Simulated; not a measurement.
# SiPHF (doublet): PBE, r2SCAN, PBE0, B3LYP, wB97M-V, B2PLYP, RPA-PBE over vertical spin and charge gaps, cc-pVDZ

How well do these functionals follow the top wave-function level for SiPHF (doublet) over vertical spin and charge gaps?

The runs use an electronic-structure code, Gaussian basis; cc-pVDZ, all electrons in the functionals, frozen cores in the correlation of double hybrids and RPA.

Plan: PBE, r2SCAN, PBE0, B3LYP, wB97M-V, B2PLYP, RPA-PBE, at charge 0, doublet; charge 0, quartet; charge 1, singlet; charge 1, triplet.

6 further runs of the same task are left out: 1 for a known fault of the program, 5 set aside as unsound or not needed. Runs told in other sessions of the task aren't counted.

## (1) What is computed

The geometry is a PBE0/def2-TZVP stationary point (not a proven minimum).

4 atoms, charge 0, spin multiplicity 2.

Atoms are counted from 1 here; the program's logs count them from 0.

Bond lengths: F1–P2 1.599 Å, P2–Si3 2.085 Å, Si3–H4 1.506 Å. Angles: F1–P2–Si3 111.6°, P2–Si3–H4 99.5°.

No dispersion term is added; wB97M-V holds VV10 nonlocal correlation. B3LYP takes the VWN-RPA correlation.

The geometry shown and the zero of energy belong to the point charge 0, doublet. The yardstick, UCCSDT(Q), and other wave-function levels (R restricted, U unrestricted, valence and pair active spaces) come from earlier runs.

## (2) PBE, charge 0, doublet

Contents of in.yaml:

```yaml
crystal:
  periodic: [false, false, false]
  atoms:
    - {symbol: F, position_ang: [0.000000, 0.536406, 1.585360]}
    - {symbol: P, position_ang: [0.000000, -0.569502, 0.430797]}
    - {symbol: Si, position_ang: [0.000000, 0.299225, -1.464666]}
    - {symbol: H, position_ang: [0.000000, -0.947592, -2.308513]}
basis:
  gaussian: {orbitals: cc-pVDZ}
magnetization: {spin_polarized: true, initial_magnetization: 1}
hamiltonian: {xc: {name: PBE}}
output: {orbitals: {seedname: orbitals}}
```

Command:

```
dft run in.yaml --threads 1 --pin off --events-out ev --progress --plain --max-ram 2560MiB --backend cpu
```

The program printed (excerpt; [...] marks lines left out):

```text
Functional definition: PBE
  name "PBE"
  cite "Perdew, Burke & Ernzerhof, Phys. Rev. Lett. 77, 3865 (1996) doi:10.1103/PhysRevLett.77.3865"
  parent pbe
[...]
694 factors; their error is unknown
[...]
mean field -19886.83999083 eV, -730.8278898787 hartree, gradient 3.1e-5 eV, S^2 0.756043; 7 other end points of the search recorded, 0 dependent functions left out
reference -19886.84001777 eV, -730.8278908686 hartree; 20, 19 occupied and 35, 36 virtual orbitals, 694 factors
Total energy: -19886.84001777 eV, -730.8278908686 hartree
```

Run time: 2.6 s. Hardware: 1 thread of AMD EPYC 7R13, shared host.

From the report: ⟨S²⟩ of the determinant 0.756 (pure doublet: 0.75).

## (3) PBE, charge 0, quartet

Changes to in.yaml since step 2:

```diff
@@ -9,3 +9,3 @@
   gaussian: {orbitals: cc-pVDZ}
-magnetization: {spin_polarized: true, initial_magnetization: 1}
+magnetization: {spin_polarized: true, initial_magnetization: 3}
 hamiltonian: {xc: {name: PBE}}
```

Same command.

The program printed (excerpt; [...] marks lines left out):

```text
Functional definition: PBE
  name "PBE"
  cite "Perdew, Burke & Ernzerhof, Phys. Rev. Lett. 77, 3865 (1996) doi:10.1103/PhysRevLett.77.3865"
  parent pbe
[...]
694 factors; their error is unknown
[...]
mean field -19884.73006094 eV, -730.7503513853 hartree, gradient 3.4e-5 eV, S^2 3.758866; 3 other end points of the search recorded, 0 dependent functions left out
reference -19884.73008913 eV, -730.7503524215 hartree; 21, 18 occupied and 34, 37 virtual orbitals, 694 factors
Total energy: -19884.73008913 eV, -730.7503524215 hartree
```

It took 2.1 s on 1 thread of AMD EPYC 7R13, shared host.

From the report: ⟨S²⟩ of the determinant 3.759 (pure quartet: 3.75).

From charge 0, doublet: +203.6 kJ/mol.

## (4) PBE, charge 1, singlet

Changes to in.yaml since step 3:

```diff
@@ -9,3 +9,4 @@
   gaussian: {orbitals: cc-pVDZ}
-magnetization: {spin_polarized: true, initial_magnetization: 3}
+total_charge: 1
+magnetization: {spin_polarized: true, initial_magnetization: 0}
 hamiltonian: {xc: {name: PBE}}
```

Same command.

The program printed (excerpt; [...] marks lines left out):

```text
Functional definition: PBE
  name "PBE"
  cite "Perdew, Burke & Ernzerhof, Phys. Rev. Lett. 77, 3865 (1996) doi:10.1103/PhysRevLett.77.3865"
  parent pbe
[...]
694 factors; their error is unknown
[...]
mean field -19877.94389629 eV, -730.5009644345 hartree, gradient 3.5e-6 eV, S^2 0.789927; 13 other end points of the search recorded, 0 dependent functions left out
reference -19877.94392193 eV, -730.5009653766 hartree; 19, 19 occupied and 36, 36 virtual orbitals, 694 factors
Total energy: -19877.94392193 eV, -730.5009653766 hartree
```

It took 10 s on 1 thread of AMD EPYC 7R13, shared host.

From the report: ⟨S²⟩ of the determinant 0.790 (pure singlet: 0.00). The determinant of PBE (⟨S²⟩ 0.79) is far from a pure spin state, so its energy mixes those of several spin states; that is harmless only where they are near-degenerate.

From charge 0, doublet: +858.3 kJ/mol.

## (5) PBE, charge 1, triplet

Changes to in.yaml since step 4:

```diff
@@ -10,3 +10,3 @@
 total_charge: 1
-magnetization: {spin_polarized: true, initial_magnetization: 0}
+magnetization: {spin_polarized: true, initial_magnetization: 2}
 hamiltonian: {xc: {name: PBE}}
```

Launched as before.

The program printed (excerpt; [...] marks lines left out):

```text
Functional definition: PBE
  name "PBE"
  cite "Perdew, Burke & Ernzerhof, Phys. Rev. Lett. 77, 3865 (1996) doi:10.1103/PhysRevLett.77.3865"
  parent pbe
[...]
694 factors; their error is unknown
[...]
mean field -19878.02120120 eV, -730.5038053373 hartree, gradient 2.8e-5 eV, S^2 2.004721; 3 other end points of the search recorded, 0 dependent functions left out
reference -19878.02122801 eV, -730.5038063226 hartree; 20, 18 occupied and 35, 37 virtual orbitals, 694 factors
Total energy: -19878.02122801 eV, -730.5038063226 hartree
```

It took 2.1 s on 1 thread of AMD EPYC 7R13, shared host.

From the report: ⟨S²⟩ of the determinant 2.005 (pure triplet: 2.00).

From charge 0, doublet: +850.9 kJ/mol.

## (6) r2SCAN, charge 0, doublet

Changes to in.yaml since step 5:

```diff
@@ -9,5 +9,4 @@
   gaussian: {orbitals: cc-pVDZ}
-total_charge: 1
-magnetization: {spin_polarized: true, initial_magnetization: 2}
-hamiltonian: {xc: {name: PBE}}
-output: {orbitals: {seedname: orbitals}}
+magnetization: {spin_polarized: true, initial_magnetization: 1}
+hamiltonian: {xc: {name: r2SCAN}}
+output: {forces: true}
```

The command is unchanged.

The program printed:

```text
Functional definition: r2SCAN
  name "r2SCAN"
  cite "Furness, Kaplan, Ning, Perdew & Sun, J. Phys. Chem. Lett. 11, 8208 (2020) doi:10.1021/acs.jpclett.0c02405"
  cite "Furness, Kaplan, Ning, Perdew & Sun, J. Phys. Chem. Lett. 11, 9248 (2020) doi:10.1021/acs.jpclett.0c03077"
  parent r2scan
  parameter k0 = 0.174
  parameter k1 = 0.065
  parameter a1 = 4.9479
  exchange = r2scan_x(k0 = k0, k1 = k1, a1 = a1)
  correlation = r2scan_c
694 factors; their error is unknown
mean field evaluation 1: about -19893.9979 eV, gradient 1.7e1 eV
mean field evaluation 2: about -19891.7790 eV, gradient 3.1e1 eV
mean field evaluation 4: about -19894.8896 eV, gradient 4.6e0 eV
mean field evaluation 8: about -19895.0773 eV, gradient 6.7e-2 eV
mean field evaluation 16: about -19895.0520 eV, gradient 1.0e-3 eV
mean field evaluation 32: about -19894.3498 eV, gradient 6.9e-1 eV
mean field -19895.05202251 eV, -731.1296764766 hartree, gradient 4.8e-5 eV, S^2 0.762027; 6 other end points of the search recorded, 0 dependent functions left out
the calculation of the forces begins
reference -19895.05203075 eV, -731.1296767795 hartree; 20, 19 occupied and 35, 36 virtual orbitals, 694 factors
Total energy: -19895.05203075 eV, -731.1296767795 hartree
Atom 0 at     0.000000     0.536406     1.585360 Å, force    -0.000000     1.189894     1.288361 eV/Å
Atom 1 at     0.000000    -0.569502     0.430797 Å, force     0.000000    -1.333844    -0.863539 eV/Å
Atom 2 at     0.000000     0.299225    -1.464666 Å, force     0.000000     0.296783    -0.285131 eV/Å
Atom 3 at     0.000000    -0.947592    -2.308513 Å, force    -0.000000    -0.152832    -0.139691 eV/Å
Dipole moment:     0.000000    -0.028366    -0.255136 e Å
```

Run time: 6.5 s. Hardware: 1 thread of AMD EPYC 7R13, shared host.

From the report: ⟨S²⟩ of the determinant 0.762 (pure doublet: 0.75).

## (7) r2SCAN, charge 0, quartet

Changes to in.yaml since step 6:

```diff
@@ -9,4 +9,3 @@
   gaussian: {orbitals: cc-pVDZ}
-magnetization: {spin_polarized: true, initial_magnetization: 1}
+magnetization: {spin_polarized: true, initial_magnetization: 3}
 hamiltonian: {xc: {name: r2SCAN}}
-output: {forces: true}
```

Launched as before.

The program printed (excerpt; [...] marks lines left out):

```text
Functional definition: r2SCAN
  name "r2SCAN"
  cite "Furness, Kaplan, Ning, Perdew & Sun, J. Phys. Chem. Lett. 11, 8208 (2020) doi:10.1021/acs.jpclett.0c02405"
  cite "Furness, Kaplan, Ning, Perdew & Sun, J. Phys. Chem. Lett. 11, 9248 (2020) doi:10.1021/acs.jpclett.0c03077"
  parent r2scan
[...]
694 factors; their error is unknown
[...]
mean field -19893.11597338 eV, -731.0585279835 hartree, gradient 7.7e-5 eV, S^2 3.772146; 0 other end points of the search recorded, 0 dependent functions left out
reference -19893.11598216 eV, -731.0585283059 hartree; 21, 18 occupied and 34, 37 virtual orbitals, 694 factors
Total energy: -19893.11598216 eV, -731.0585283059 hartree
```

Run time: 2.5 s. Hardware: 1 thread of AMD EPYC 7R13, shared host.

From the report: ⟨S²⟩ of the determinant 3.772 (pure quartet: 3.75).

From charge 0, doublet: +186.8 kJ/mol.

## (8) r2SCAN, charge 1, singlet

Changes to in.yaml since step 7:

```diff
@@ -9,3 +9,4 @@
   gaussian: {orbitals: cc-pVDZ}
-magnetization: {spin_polarized: true, initial_magnetization: 3}
+total_charge: 1
+magnetization: {spin_polarized: true, initial_magnetization: 0}
 hamiltonian: {xc: {name: r2SCAN}}
```

The command is unchanged.

The program printed (excerpt; [...] marks lines left out):

```text
Functional definition: r2SCAN
  name "r2SCAN"
  cite "Furness, Kaplan, Ning, Perdew & Sun, J. Phys. Chem. Lett. 11, 8208 (2020) doi:10.1021/acs.jpclett.0c02405"
  cite "Furness, Kaplan, Ning, Perdew & Sun, J. Phys. Chem. Lett. 11, 9248 (2020) doi:10.1021/acs.jpclett.0c03077"
  parent r2scan
[...]
694 factors; their error is unknown
[...]
mean field -19886.03857036 eV, -730.7984382196 hartree, gradient 9.7e-6 eV, S^2 0.976155; 14 other end points of the search recorded, 0 dependent functions left out
reference -19886.03857923 eV, -730.7984385455 hartree; 19, 19 occupied and 36, 36 virtual orbitals, 694 factors
Total energy: -19886.03857923 eV, -730.7984385455 hartree
```

Run time: 29 s. Hardware: 1 thread of AMD EPYC 7R13, shared host.

From the report: ⟨S²⟩ of the determinant 0.976 (pure singlet: 0.00). The determinant of r2SCAN (⟨S²⟩ 0.98) is far from a pure spin state, so its energy mixes those of several spin states; that is harmless only where they are near-degenerate.

From charge 0, doublet: +869.7 kJ/mol.

## (9) r2SCAN, charge 1, triplet

Changes to in.yaml since step 8:

```diff
@@ -10,3 +10,4 @@
 total_charge: 1
-magnetization: {spin_polarized: true, initial_magnetization: 0}
+magnetization: {spin_polarized: true, initial_magnetization: 2}
 hamiltonian: {xc: {name: r2SCAN}}
+output: {forces: true}
```

Launched as before.

The program printed:

```text
Functional definition: r2SCAN
  name "r2SCAN"
  cite "Furness, Kaplan, Ning, Perdew & Sun, J. Phys. Chem. Lett. 11, 8208 (2020) doi:10.1021/acs.jpclett.0c02405"
  cite "Furness, Kaplan, Ning, Perdew & Sun, J. Phys. Chem. Lett. 11, 9248 (2020) doi:10.1021/acs.jpclett.0c03077"
  parent r2scan
  parameter k0 = 0.174
  parameter k1 = 0.065
  parameter a1 = 4.9479
  exchange = r2scan_x(k0 = k0, k1 = k1, a1 = a1)
  correlation = r2scan_c
694 factors; their error is unknown
mean field evaluation 1: about -19876.7491 eV, gradient 5.0e1 eV
mean field evaluation 2: about -19647.1894 eV, gradient 1.7e2 eV
mean field evaluation 4: about -19885.5506 eV, gradient 8.7e0 eV
mean field evaluation 8: about -19886.1667 eV, gradient 5.6e-2 eV
mean field evaluation 16: about -19886.1440 eV, gradient 2.1e-4 eV
mean field -19886.14400298 eV, -730.8023127971 hartree, gradient 1.4e-5 eV, S^2 2.012341; 1 other end points of the search recorded, 0 dependent functions left out
the calculation of the forces begins
reference -19886.14401208 eV, -730.8023131315 hartree; 20, 18 occupied and 35, 37 virtual orbitals, 694 factors
Total energy: -19886.14401208 eV, -730.8023131315 hartree
Atom 0 at     0.000000     0.536406     1.585360 Å, force    -0.000000     0.292192    -0.027678 eV/Å
Atom 1 at     0.000000    -0.569502     0.430797 Å, force     0.000000    -1.580322     2.417653 eV/Å
Atom 2 at     0.000000     0.299225    -1.464666 Å, force     0.000000     1.338116    -2.354060 eV/Å
Atom 3 at     0.000000    -0.947592    -2.308513 Å, force    -0.000000    -0.049986    -0.035914 eV/Å
Dipole moment:     0.000000    -0.107445    -0.760015 e Å
```

Run time: 3 s. Hardware: 1 thread of AMD EPYC 7R13, shared host.

From the report: ⟨S²⟩ of the determinant 2.012 (pure triplet: 2.00).

From charge 0, doublet: +859.5 kJ/mol.

## (10) PBE0, charge 0, doublet

Changes to in.yaml since step 9:

```diff
@@ -9,5 +9,4 @@
   gaussian: {orbitals: cc-pVDZ}
-total_charge: 1
-magnetization: {spin_polarized: true, initial_magnetization: 2}
-hamiltonian: {xc: {name: r2SCAN}}
-output: {forces: true}
+magnetization: {spin_polarized: true, initial_magnetization: 1}
+hamiltonian: {xc: {name: PBE0}}
+output: {forces: true, orbitals: {seedname: orbitals}}
```

The command is unchanged.

The program printed:

```text
Functional definition: PBE0
  name "PBE0"
  cite "Adamo & Barone, J. Chem. Phys. 110, 6158 (1999) doi:10.1063/1.478522"
  cite "Perdew, Burke & Ernzerhof, Phys. Rev. Lett. 77, 3865 (1996) doi:10.1103/PhysRevLett.77.3865"
  parent pbe
  parameter a = 0.25
  parameter kappa = 0.804
  parameter beta = 0.06672455060314922
  exchange = (1 - a)*pbe_x(kappa = kappa, mu = beta*pi^2/3) + a*exact_x
  correlation = pbe_c(beta = beta)
549 factors; integrals over basis functions are off by at most 1.1e-3 eV
mean field evaluation 1: about -19887.1085 eV, gradient 1.6e1 eV
mean field evaluation 2: about -19886.1893 eV, gradient 2.4e1 eV
mean field evaluation 4: about -19888.0109 eV, gradient 1.7e0 eV
mean field evaluation 8: about -19888.1521 eV, gradient 1.5e-1 eV
mean field evaluation 16: about -19888.1529 eV, gradient 5.5e-3 eV
mean field evaluation 32: about -19888.0214 eV, gradient 8.2e-1 eV
mean field -19888.15293220 eV, -730.8761395842 hartree, gradient 3.3e-5 eV, S^2 0.763563; 3 other end points of the search recorded, 0 dependent functions left out
the calculation of the forces begins
reference -19888.15295244 eV, -730.8761403279 hartree; 20, 19 occupied and 35, 36 virtual orbitals, 549 factors
Total energy: -19888.15295244 eV, -730.8761403279 hartree
Atom 0 at     0.000000     0.536406     1.585360 Å, force    -0.000000     1.082220     1.140088 eV/Å
Atom 1 at     0.000000    -0.569502     0.430797 Å, force     0.000000    -1.192206    -0.835926 eV/Å
Atom 2 at     0.000000     0.299225    -1.464666 Å, force     0.000000     0.272202    -0.158749 eV/Å
Atom 3 at     0.000000    -0.947592    -2.308513 Å, force    -0.000000    -0.162216    -0.145413 eV/Å
Dipole moment:     0.000000    -0.031575    -0.291914 e Å
```

Wall time 3 s (1 thread of AMD EPYC 7R13, shared host).

From the report: ⟨S²⟩ of the determinant 0.764 (pure doublet: 0.75).

Orbitals, density, ELF and potential are computed afterwards from the orbital file.

Frontier orbitals at PBE0/cc-pVDZ (alpha spin), with the share of their density that lies nearest to each atom:

| orbital | energy (eV) | lies on |
| --- | --- | --- |
| HOMO | -6.78 | P2 49 %; Si3 36 %; F1 10 % |
| LUMO | -2.23 | Si3 50 %; P2 35 %; H4 9 % |

ELF in a plane through or near 4 of the atoms.

Ten even steps from ' ' (0.00) to '@' (1.00):
```
                                                        
                              ......                    
                          ..==++**++==::                
                        ..--**%%%%%%##==..              
            ..::..      ..==%%@@@@@@%%++::              
        ..==##%%##::    ::++%%@@@@@@%%--                
        ==##@@@@@@**::  ::==**++==####::                
      ..##@@@@@@@@@@**..::==::++**::--------::          
      ..%%@@@@@@@@@@##--==++..**##..--**##**==::        
      ..%%@@@@@@@@@@##--==##::::--..**##%%%%**--        
        ++%%@@@@@@++..--..++%%++--==##====%%**--        
        ::++##%%%%::==**++--%%**::--####**##++::        
          ..--****..++%%**..##++..::**%%%%**==..        
            ..++##==..::..==**--    ::++++--..          
            ..++##%%**++##%%**--      ::::..            
            ..++%%@@@@@@@@%%++--                        
            ..==##@@@@@@@@%%==::                        
              --++%%%%%%%%**--..                        
                ..--======::..                          
                    ......                              
```
The map spans 9.5 Å across and 6.6 Å up, centred on the molecule. Atoms in the plane (x, y in Å): F1 (2.1, -0.2), P2 (0.8, 0.6), Si3 (-0.9, -0.7), H4 (-2.0, 0.3).

log10 of the density (e/Å³) in the same plane.

Ten even steps from '0' (-4.0) to '9' (1.6):
```
0000000000000111111100000000
0000000000001222222110000000
0000000111122333333221000000
0000011122223344444332100000
0000112222334455554432100000
0001223344444566665443210000
0011234444445567766544320000
0012345666555679976665431000
0012345676666679976776542000
0012345676666678877887653100
0012345666787666667997653100
0012344666898666667887653100
0012334566898665556776542100
0001234556676655445555431000
0001233456666654434443320000
0000223445555544322221000000
0000122344454443221100000000
0000112334444433211000000000
0000011223333322110000000000
0000001122222221100000000000
```
The map spans 9.5 Å across and 6.6 Å up, centred on the molecule. Atoms in the plane (x, y in Å): F1 (2.1, -0.2), P2 (0.8, 0.6), Si3 (-0.9, -0.7), H4 (-2.0, 0.3).

On the surface of density 0.002 e/bohr³ the electrostatic potential runs from -0.72 V near F1 to 1.23 V near Si3.

The spin density lies nearest to Si3 56 %; P2 32 %; H4 7 %.

## (11) PBE0, charge 0, quartet

Changes to in.yaml since step 10:

```diff
@@ -9,4 +9,4 @@
   gaussian: {orbitals: cc-pVDZ}
-magnetization: {spin_polarized: true, initial_magnetization: 1}
+magnetization: {spin_polarized: true, initial_magnetization: 3}
 hamiltonian: {xc: {name: PBE0}}
-output: {forces: true, orbitals: {seedname: orbitals}}
+output: {orbitals: {seedname: orbitals}}
```

Same command.

The program printed (excerpt; [...] marks lines left out):

```text
Functional definition: PBE0
  name "PBE0"
  cite "Adamo & Barone, J. Chem. Phys. 110, 6158 (1999) doi:10.1063/1.478522"
  cite "Perdew, Burke & Ernzerhof, Phys. Rev. Lett. 77, 3865 (1996) doi:10.1103/PhysRevLett.77.3865"
  parent pbe
[...]
549 factors; integrals over basis functions are off by at most 1.1e-3 eV
[...]
mean field -19886.23027806 eV, -730.8054833475 hartree, gradient 4.1e-5 eV, S^2 3.766134; 0 other end points of the search recorded, 0 dependent functions left out
reference -19886.23029928 eV, -730.8054841275 hartree; 21, 18 occupied and 34, 37 virtual orbitals, 549 factors
Total energy: -19886.23029928 eV, -730.8054841275 hartree
```

Wall time 1.7 s (1 thread of AMD EPYC 7R13, shared host).

From the report: ⟨S²⟩ of the determinant 3.766 (pure quartet: 3.75).

From charge 0, doublet: +185.5 kJ/mol.

## (12) PBE0, charge 1, singlet

Changes to in.yaml since step 11:

```diff
@@ -9,3 +9,4 @@
   gaussian: {orbitals: cc-pVDZ}
-magnetization: {spin_polarized: true, initial_magnetization: 3}
+total_charge: 1
+magnetization: {spin_polarized: true, initial_magnetization: 0}
 hamiltonian: {xc: {name: PBE0}}
```

The command is unchanged.

The program printed (excerpt; [...] marks lines left out):

```text
Functional definition: PBE0
  name "PBE0"
  cite "Adamo & Barone, J. Chem. Phys. 110, 6158 (1999) doi:10.1063/1.478522"
  cite "Perdew, Burke & Ernzerhof, Phys. Rev. Lett. 77, 3865 (1996) doi:10.1103/PhysRevLett.77.3865"
  parent pbe
[...]
549 factors; integrals over basis functions are off by at most 1.1e-3 eV
[...]
mean field -19879.16868440 eV, -730.5459745673 hartree, gradient 6.0e-6 eV, S^2 1.017438; 7 other end points of the search recorded, 0 dependent functions left out
reference -19879.16870410 eV, -730.5459752910 hartree; 19, 19 occupied and 36, 36 virtual orbitals, 549 factors
Total energy: -19879.16870410 eV, -730.5459752910 hartree
```

Wall time 12 s (1 thread of AMD EPYC 7R13, shared host).

From the report: ⟨S²⟩ of the determinant 1.017 (pure singlet: 0.00). The determinant of PBE0 (⟨S²⟩ 1.02) is far from a pure spin state, so its energy mixes those of several spin states; that is harmless only where they are near-degenerate.

From charge 0, doublet: +866.8 kJ/mol.

(Continued in part 2 of 3.)
